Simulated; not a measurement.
# BNH3 (doublet): one geometry, many settings at a displaced geometry (v1)

Aim: run BNH3 (doublet) at one geometry under a spread of methods and options, and see what each costs and gives.

The runs use an electronic-structure code, Gaussian basis; the settings change from run to run.

19 further runs of the same task are left out: 9 that didn't finish, 10 set aside as unsound or not needed. Runs told in other sessions of the task aren't counted.

## (1) The system

The geometry is a PBE0/def2-TZVP stationary point (not a proven minimum) with its atoms shifted at random (size 0.040 Å).

5 atoms, charge 0, spin multiplicity 2.

Atoms are counted from 1 here; the program's logs count them from 0.

Bond lengths: B1–N2 1.341 Å, B1–H3 1.229 Å, B1–H4 1.208 Å, N2–H5 1.069 Å. Angles: N2–B1–H3 116.1°, N2–B1–H4 119.2°, H3–B1–H4 124.6°, B1–N2–H5 162.3°.

As a file:

```csv
atom,x (Å),y (Å),z (Å)
B1,0.00428,0.03203,0.71840
N2,0.00344,-0.05199,-0.61979
H3,0.05141,1.16572,1.18974
H4,-0.05137,-0.98137,1.37315
H5,-0.09375,0.19465,-1.65551
```

## (2) MP2 on ROHF/6-31G

The input, in.yaml:

```yaml
crystal:
  periodic: [false, false, false]
  atoms:
    - {symbol: B, position_ang: [0.004276, 0.032026, 0.718398]}
    - {symbol: N, position_ang: [0.003443, -0.051993, -0.619788]}
    - {symbol: H, position_ang: [0.051407, 1.165723, 1.189742]}
    - {symbol: H, position_ang: [-0.051370, -0.981367, 1.373154]}
    - {symbol: H, position_ang: [-0.093754, 0.194649, -1.655509]}
basis:
  gaussian: {orbitals: 6-31G}
magnetization: {spin_polarized: false, initial_magnetization: 1}
correlation: {method: mp2, electrons: outside_noble_gas}
```

The run is started by

```
$ dft run in.yaml --threads 1 --pin off --events-out ev --progress --plain --max-ram 2393MiB
```

The program printed:

```text
Functional definition: HF
  name "HF"
  cite "Fock, Z. Phys. 61, 126 (1930) doi:10.1007/BF01340294"
  parent pbe
  exchange = exact_x
  correlation = 0
354 factors; integrals over basis functions are off by at most 2.8e-4 eV
mean field evaluation 1: about -2196.1367 eV, gradient 2.3e1 eV
mean field evaluation 2: about -2196.1371 eV, gradient 2.3e1 eV
mean field evaluation 4: about -2198.5580 eV, gradient 3.0e0 eV
mean field evaluation 8: about -2198.7212 eV, gradient 6.1e-2 eV
mean field evaluation 16: about -2197.8603 eV, gradient 2.8e0 eV
mean field -2198.72123065 eV, -80.8015148798 hartree, gradient 1.8e-6 eV, S^2 0.750000; 3 other end points of the search recorded, 0 dependent functions left out
mean field evaluation 32: about -2198.8393 eV, gradient 2.4e-3 eV
2 core orbitals not correlated: weight in the atoms' cores, before any rotation towards them, 1.000 or more for the frozen orbitals, at most 0.000 for the correlated occupied ones
reference -2198.72123065 eV, -80.8015148798 hartree; 6, 5 occupied and 16, 17 virtual orbitals, 354 factors
second order -3.88433206 eV of doubles, -0.04749259 eV of singles
Total energy: -2202.65305531 eV, -80.9460067707 hartree
```

It took 0.21 s on 1 thread of INTEL XEON PLATINUM 8581C at 2.10GHz, shared host.

## (3) CCSD on UHF/6-31G

Changes to in.yaml since step 2:

```diff
@@ -10,3 +10,4 @@
   gaussian: {orbitals: 6-31G}
-magnetization: {spin_polarized: false, initial_magnetization: 1}
-correlation: {method: mp2, electrons: outside_noble_gas}
+magnetization: {spin_polarized: true, initial_magnetization: 1}
+correlation: {method: ccsd, electrons: outside_noble_gas}
+output: {forces: true}
```

The command is unchanged.

The program printed, cut to the lines that bear on the results:

```text
Functional definition: HF
  name "HF"
  cite "Fock, Z. Phys. 61, 126 (1930) doi:10.1007/BF01340294"
  parent pbe
[...]
354 factors; integrals over basis functions are off by at most 2.8e-4 eV
[...]
mean field -2198.83934188 eV, -80.8058553874 hartree, gradient 4.9e-6 eV, S^2 0.778265; 2 other end points of the search recorded, 0 dependent functions left out
determinant -2198.83934188 eV, -80.8058553874 hartree, with singles and doubles -2203.45082560 eV, -80.9753242882 hartree
determinant -2197.06635872 eV, -80.7406994580 hartree, with singles and doubles -2201.22016877 eV, -80.8933491615 hartree
2 core orbitals not correlated: weight in the atoms' cores, before any rotation towards them, 1.000 or more for the frozen orbitals, at most 0.000 for the correlated occupied ones
reference -2198.83934188 eV, -80.8058553874 hartree; 6, 5 occupied and 16, 17 virtual orbitals, 354 factors
second order -3.85038488 eV of doubles, -0.00000000 eV of singles
cycle   1  -4.61181799 eV  change   -3.3e-4 eV  update   1.0e-3
[...]
cycle  11  -4.61297993 eV  change   -2.3e-7 eV  update   5.7e-7
[...]
Total energy: -2203.45232182 eV, -80.9753792731 hartree
Atom 0 at     0.004276     0.032026     0.718398 Å, force    -0.065789     0.353055     0.736296 eV/Å
Atom 1 at     0.003443    -0.051993    -0.619788 Å, force    -0.263088     0.370617    -3.429466 eV/Å
Atom 2 at     0.051407     1.165723     1.189742 Å, force     0.015175    -0.318329     0.169918 eV/Å
Atom 3 at    -0.051370    -0.981367     1.373154 Å, force     0.052227     0.105690     0.216633 eV/Å
Atom 4 at    -0.093754     0.194649    -1.655509 Å, force     0.261475    -0.511033     2.306619 eV/Å
Dipole moment:    -0.044576     0.069883    -0.378361 e Å
```

It took 0.63 s on 1 thread of INTEL XEON PLATINUM 8581C at 2.10GHz, shared host.

From the report: ⟨S²⟩ of the determinant 0.778 (pure doublet: 0.75); correlation -4.6130 eV; T1 0.032; largest double amplitude 0.07.

## (4) MP2 on ROHF/def2-mTZVP

Changes to in.yaml since step 3:

```diff
@@ -9,5 +9,5 @@
 basis:
-  gaussian: {orbitals: 6-31G}
-magnetization: {spin_polarized: true, initial_magnetization: 1}
-correlation: {method: ccsd, electrons: outside_noble_gas}
-output: {forces: true}
+  gaussian: {orbitals: def2-mTZVP, fitting: {mean_field: def2-universal-jkfit}}
+magnetization: {spin_polarized: false, initial_magnetization: 1}
+correlation: {method: mp2, electrons: all}
+accuracy: high
```

Launched as before.

The program printed:

```text
Functional definition: HF
  name "HF"
  cite "Fock, Z. Phys. 61, 126 (1930) doi:10.1007/BF01340294"
  parent pbe
  exchange = exact_x
  correlation = 0
206 factors; integrals over basis functions are off by at most 4.5e-1 eV
mean field evaluation 1: about -2196.7669 eV, gradient 2.9e1 eV
mean field evaluation 2: about -2198.2927 eV, gradient 2.5e1 eV
mean field evaluation 4: about -2200.1025 eV, gradient 1.6e0 eV
mean field evaluation 8: about -2200.1201 eV, gradient 1.1e-8 eV
mean field evaluation 16: about -2197.1126 eV, gradient 2.6e1 eV
mean field -2200.12007982 eV, -80.8529216386 hartree, gradient 1.1e-8 eV, S^2 0.750000; 4 other end points of the search recorded, 0 dependent functions left out
mean field evaluation 32: about -2200.1322 eV, gradient 2.2e0 eV
reference -2200.12007982 eV, -80.8529216386 hartree; 8, 7 occupied and 39, 40 virtual orbitals, 206 factors
second order -6.98103564 eV of doubles, -0.08723855 eV of singles
Total energy: -2207.18835401 eV, -81.1126759240 hartree
```

Run time: 0.33 s. Hardware: 1 thread of INTEL XEON PLATINUM 8581C at 2.10GHz, shared host.

## (5) BCCD on UHF/6-31G

Changes to in.yaml since step 4:

```diff
@@ -9,5 +9,6 @@
 basis:
-  gaussian: {orbitals: def2-mTZVP, fitting: {mean_field: def2-universal-jkfit}}
-magnetization: {spin_polarized: false, initial_magnetization: 1}
-correlation: {method: mp2, electrons: all}
-accuracy: high
+  gaussian: {orbitals: 6-31G}
+magnetization: {spin_polarized: true, initial_magnetization: 1}
+correlation: {method: bccd, electrons: outside_noble_gas, diis_vectors: 2}
+scf: {lower_state_search: light}
+output: {forces: true}
```

Launched as before.

The program printed, cut to the lines that bear on the results:

```text
Functional definition: HF
  name "HF"
  cite "Fock, Z. Phys. 61, 126 (1930) doi:10.1007/BF01340294"
  parent pbe
[...]
354 factors; integrals over basis functions are off by at most 2.8e-4 eV
[...]
mean field -2198.83934188 eV, -80.8058553874 hartree, gradient 4.9e-6 eV, S^2 0.778265; 2 other end points of the search recorded, 0 dependent functions left out
determinant -2198.83934188 eV, -80.8058553874 hartree, with singles and doubles -2203.45082560 eV, -80.9753242882 hartree
determinant -2197.06635872 eV, -80.7406994580 hartree, with singles and doubles -2201.22016877 eV, -80.8933491615 hartree
2 core orbitals not correlated: weight in the atoms' cores, before any rotation towards them, 1.000 or more for the frozen orbitals, at most 0.000 for the correlated occupied ones
reference -2198.83934188 eV, -80.8058553874 hartree; 6, 5 occupied and 16, 17 virtual orbitals, 354 factors
second order -3.85038488 eV of doubles, -0.00000000 eV of singles
cycle   1  -4.58853190 eV  change    2.3e-2 eV  update   1.0e-2
[...]
cycle  17  -4.58993088 eV  change    4.0e-7 eV  update   7.6e-7
[...]
Total energy: -2203.42927276 eV, -80.9745322359 hartree
Atom 0 at     0.004276     0.032026     0.718398 Å, force    -0.065908     0.356167     0.731530 eV/Å
Atom 1 at     0.003443    -0.051993    -0.619788 Å, force    -0.263493     0.373589    -3.408736 eV/Å
Atom 2 at     0.051407     1.165723     1.189742 Å, force     0.014943    -0.327192     0.160067 eV/Å
Atom 3 at    -0.051370    -0.981367     1.373154 Å, force     0.052578     0.109785     0.206809 eV/Å
Atom 4 at    -0.093754     0.194649    -1.655509 Å, force     0.261879    -0.512349     2.310330 eV/Å
Dipole moment:    -0.044700     0.069564    -0.378882 e Å
```

It took 0.93 s on 1 thread of INTEL XEON PLATINUM 8581C at 2.10GHz, shared host.

From the report: ⟨S²⟩ of the determinant 0.778 (pure doublet: 0.75); correlation -4.5899 eV; largest double amplitude 0.08.

## (6) CCSD on ROHF/cc-pVDZ

Changes to in.yaml since step 5:

```diff
@@ -9,6 +9,4 @@
 basis:
-  gaussian: {orbitals: 6-31G}
-magnetization: {spin_polarized: true, initial_magnetization: 1}
-correlation: {method: bccd, electrons: outside_noble_gas, diis_vectors: 2}
-scf: {lower_state_search: light}
-output: {forces: true}
+  gaussian: {orbitals: cc-pVDZ}
+magnetization: {spin_polarized: false, initial_magnetization: 1}
+correlation: {method: ccsd, electrons: all}
```

The command is unchanged.

The program printed, cut to the lines that bear on the results:

```text
Functional definition: HF
  name "HF"
  cite "Fock, Z. Phys. 61, 126 (1930) doi:10.1007/BF01340294"
  parent pbe
[...]
399 factors; integrals over basis functions are off by at most 8.3e-4 eV
[...]
mean field -2199.67261935 eV, -80.8364777694 hartree, gradient 1.9e-6 eV, S^2 0.750000; 5 other end points of the search recorded, 0 dependent functions left out
[...]
determinant -2199.67261935 eV, -80.8364777694 hartree, with singles and doubles -2207.05796550 eV, -81.1078842343 hartree
determinant -2198.04415438 eV, -80.7766327858 hartree, with singles and doubles -2205.00816170 eV, -81.0325553342 hartree
reference -2199.67261935 eV, -80.8364777694 hartree; 8, 7 occupied and 35, 36 virtual orbitals, 399 factors
second order -6.37425134 eV of doubles, -0.08721177 eV of singles
cycle   1  -7.38531552 eV  change    3.1e-5 eV  update   1.1e-3
[...]
cycle   9  -7.38606677 eV  change    2.5e-6 eV  update   8.0e-6
Total energy: -2207.05868612 eV, -81.1079107169 hartree
```

Wall time 1.6 s (1 thread of INTEL XEON PLATINUM 8581C at 2.10GHz, shared host).

From the report: correlation -7.3861 eV; T1 0.030; largest double amplitude 0.07.

## (7) All runs side by side

```csv
level,correlated,functions,energy (eV),time
MP2 on ROHF/6-31G,outside noble gas,24,-2202.6531,0.21 s
CCSD on UHF/6-31G,outside noble gas,24,-2203.4523,0.63 s
MP2 on ROHF/def2-mTZVP,all,47,-2207.1884,0.33 s
BCCD on UHF/6-31G,outside noble gas,24,-2203.4293,0.93 s
CCSD on ROHF/cc-pVDZ,all,43,-2207.0587,1.6 s
```

## (8) Results

| quantity | value |
| --- | --- |
| runs | 5 |
| quickest | MP2 on ROHF/6-31G, 0.21 s |
| slowest | CCSD on ROHF/cc-pVDZ, 1.6 s |

What this shows: Total energies in different bases, with other cores or another treatment of relativity can't be set against each other. CCSD on ROHF/cc-pVDZ took 8 times as long as MP2 on ROHF/6-31G; the jobs differ in more than the method.

Hardware for the timed runs behind this: one thread of Intel Xeon Platinum 8581C. The machines were shared, and the program was a development build.
